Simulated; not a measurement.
# How hard is it to compress?

A comparison from first-principles data. Bulk modulus and its pressure derivative give the pressure that a small compression needs; a soft, simple solid makes a sensitive pressure gauge, a stiff one a good anvil or seat.

MgO serves as the reference. Hydrostatic compression by 5 % of the volume (V₀/V = 1.0526), no change of phase.

Where the numbers come from: B₀, B₀′: r²SCAN, Birch–Murnaghan fit of energy against volume; volume per atom: r²SCAN, relaxed cell.

Model: linear estimate = B₀ × compression; P = (B₀/B₀′)[(V₀/V)^B₀′ − 1]; modulus under load = B₀ + B₀′P; relative pressure = P/P_ref.

| crystal | B₀ (GPa) | B₀′ | V (Å³/atom) | measured B₀ (GPa) | linear estimate (GPa) | Murnaghan pressure (GPa) | modulus there (GPa) | pressure (relative) |
|---|---|---|---|---|---|---|---|---|
| MgO (rock salt), reference | 167 | 4.1 | 9.29 | 170 | 8.4 | 9.527 | 206 | 1.00 |
| LaOF (R-3m, hR6) | 116 | 5.5 | 15.95 | – | 5.8 | 6.870 | 154 | 0.72 |
| YNiGa2 (Cmcm, oS16) | 96.8 | 4.4 | 17.13 | – | 4.8 | 5.566 | 121 | 0.58 |
| Nb3Sn (Pm-3n) | 170 | 4.1 | 18.65 | 165 | 8.5 | 9.698 | 210 | 1.02 |
| Nb3In (Pm-3n, cP8) | 161 | 4.2 | 18.68 | – | 8.1 | 9.209 | 200 | 0.97 |

Runs started from generated or typed cells of the structure named: MgO. Not checked to be the ambient phase: LaOF (R-3m, hR6); YNiGa2 (Cmcm, oS16); Nb3In (Pm-3n, cP8). Run without spin polarisation: YNiGa2 (Cmcm, oS16). Spin–orbit coupling is left out unless named.

The steps for Nb3Sn:

1. linear estimate: 170 × 5/100 = 8.5 GPa
2. P = (170/4.1) × (1.0526^4.1 − 1) = 9.698 GPa
3. modulus there: 170 + 4.1 × 9.698 = 210 GPa
4. relative pressure: 9.698/9.527 = 1.02

Ranking by relative pressure, highest first: Nb3Sn (1.02 ± 0.052) ≈ MgO (1.00 ± 0.051) ≈ Nb3In (Pm-3n, cP8) (0.97 ± 0.049), LaOF (R-3m, hR6) (0.72 ± 0.037), YNiGa2 (Cmcm, oS16) (0.58 ± 0.030). The ± follows from allowances picked for this note (B₀ 5 %, B₀′ 0.4), carried to first order and added in quadrature, each row's own inputs moving alone; ≈ joins neighbours closer than their two ± added in quadrature.

B₀, computed minus measured: MgO −2 %, Nb3Sn +3 %.

B₀′ is the least certain number of such a fit, often by half a unit. Where several phases of a formula are at hand, those over 0.1 eV/atom above the lowest were not drawn (by r²SCAN where it compared them, else by the largest value; a layered or molecular lowest phase counts only with a dispersion term); other phases could lie lower still. Values belong to the structures named, which need not be the stable ones; other polymorphs differ. Rows were sampled with a lean to familiar crystals, related or not, whatever their agreement with measurement; tables with many equal figures were not kept. Limits of the draw: no layered crystals, B₀′ of 2 to 8; no unfamiliar magnets, and cubic perovskites only if shown or known to be stable. As a rule kept out of such tables: 4f compounds, open-shell compounds run without a Hubbard term, cells found unstable in the tests at hand, cells close to a higher symmetry, and runs set to a pressure or over 12 % in volume from the crystal's fullest run. A dash marks a value that is not given here.

A measured value of the kinds listed is shown where the reference table holds a checked lead value of that kind for the structure, not marked there as doubtful, approximate or recalled, whatever its agreement with ours; values from the Materials Project, the COD, web pages and sources after 2024 are not used, and direct gaps only where our runs find the gap direct. Measured values: MgO B₀ (static lattice; 0 K value with the zero-point phonon effect removed), as given in Mejia-Rodriguez et al. 2018, arXiv:1807.09216. Nb3Sn B₀ (0 K or low temperature; 4 K), as given in Lu et al. 1997, arXiv:cond-mat/9704251. Differences from them hold thermal and zero-point effects unless the basis says static lattice.
